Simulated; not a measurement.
# CH3Cl: vertical ionisation energy

Aim: the vertical ionisation energy of CH3Cl, as cation minus neutral at the neutral's geometry, on several levels, and how well −ε(HOMO) stands in for it.

The runs use an electronic-structure code, Gaussian basis; unrestricted cation, the program's frozen cores in correlated methods.

Levels to be run: UKS PBE-D4/def2-TZVPP; UKS r2SCAN-D4/def2-TZVPP; UKS PBE0-D4/def2-TZVPP; UKS B3LYP-D4/def2-TZVPP; UKS wB97X-V/def2-TZVPP; UKS wB97M-V/def2-TZVPP; UKS B2PLYP/def2-TZVPP; UHF-CCSD(T)/def2-TZVPP; UHF-MP2/def2-QZVPP; extrapolation to the limit; then −ε(HOMO) from the neutral's earlier runs with LDA (SPW92), PBE-D4, revPBE-D4, BLYP-D4, r2SCAN-D4, B97M-V, PBE0-D4, B3LYP-D4, r2SCANh-D4, r2SCAN0-D4, HSE06-D4, BHLYP-D4, CAM-B3LYP-D4, LC-ωPBE, ωB97X-V, ωB97M-V.

## (1) The relaxed structure

An earlier PBE0-D4 in a triple-zeta def2 set relaxation fixed the geometry.

SMILES `CCl`, 5 atoms, charge 0, spin multiplicity 1.

Atoms are counted from 1 here; the program's logs count them from 0.

Bond lengths: C1–Cl2 1.773 Å, C1–H3 1.087 Å, C1–H4 1.087 Å, C1–H5 1.087 Å. Angles: Cl2–C1–H3 108.6°, Cl2–C1–H4 108.6°, Cl2–C1–H5 108.6°, H3–C1–H4 110.3°, H3–C1–H5 110.3°, H4–C1–H5 110.3°.

## (2) Cation, UKS PBE-D4/def2-TZVPP

The input, in.yaml:

```yaml
crystal:
  periodic: [false, false, false]
  atoms:
    - {symbol: C, position_ang: [-0.120937, 0.010045, 0.051280]}
    - {symbol: Cl, position_ang: [1.469397, -0.290787, -0.672482]}
    - {symbol: H, position_ang: [-0.284765, -0.715423, 0.844691]}
    - {symbol: H, position_ang: [-0.879955, -0.097127, -0.720116]}
    - {symbol: H, position_ang: [-0.133840, 1.019691, 0.455127]}
basis:
  gaussian: {orbitals: def2-TZVPP}
total_charge: 1
magnetization: {spin_polarized: true, initial_magnetization: 1}
hamiltonian: {xc: pbe, dispersion: d4}
```

Further steps of the session: Cation, UKS r2SCAN-D4/def2-TZVPP; Cation, UKS PBE0-D4/def2-TZVPP; Cation, UKS B3LYP-D4/def2-TZVPP; Cation, UKS wB97X-V/def2-TZVPP; Cation, UKS wB97M-V/def2-TZVPP; Cation, UKS B2PLYP (frozen core)/def2-TZVPP; Cation, UHF-CCSD(T)/def2-TZVPP; Cation, UHF-MP2/def2-QZVPP.

Q: Predict the results of all the runs planned. Wanted: ionisation energy, CCSD(T)/CBS; nearest functional by difference; nearest −ε(HOMO); −ε(HOMO) of PBE; T1 of the cation.

The runs gave:

| quantity | value |
| --- | --- |
| ionisation energy, CCSD(T)/CBS | 11.48 eV |
| nearest functional by difference | ωB97X-V (-0.16 eV) |
| nearest −ε(HOMO) | LC-ωPBE (-0.18 eV) |
| −ε(HOMO) of PBE | 6.98 eV |
| T1 of the cation | 0.021 |

In words: Energy differences with functionals land within 0.39 eV of the reference. The PBE orbital energy is 4.5 eV too small: a semilocal HOMO is no ionisation energy. Among orbital estimates LC-ωPBE comes nearest. Hartree-Fock falls 1.22 eV short, as the neutral has more correlation energy than the cation. The cation may have settled in a state other than its lowest; no search over hole states beyond the program's own was made.

**Sources of the measured values.**

From NIST CCCBDB values in ase.data.cccbdb_ip, for the gas of CH3Cl: ionisation energy 11.29 eV (vertical).

Timing: 27 of the runs behind this (inputs of 5 atoms) took 0.7 to 95 s of wall time each (median 2.9 s), on 2 threads (processor not recorded). For example: BLYP-D4/def2-TZVPP single point, 1.1 s; PBE-D4/def2-TZVPP single point, 1.4 s; r2SCANh-D4/def2-TZVPP single point, 2.8 s; B97M-V/def2-TZVPP single point, 4.9 s; CCSD(T)/def2-TZVPP, 40 s; MP2/def2-QZVPP, 95 s. This isn't a like-for-like benchmark. The program was a development build.
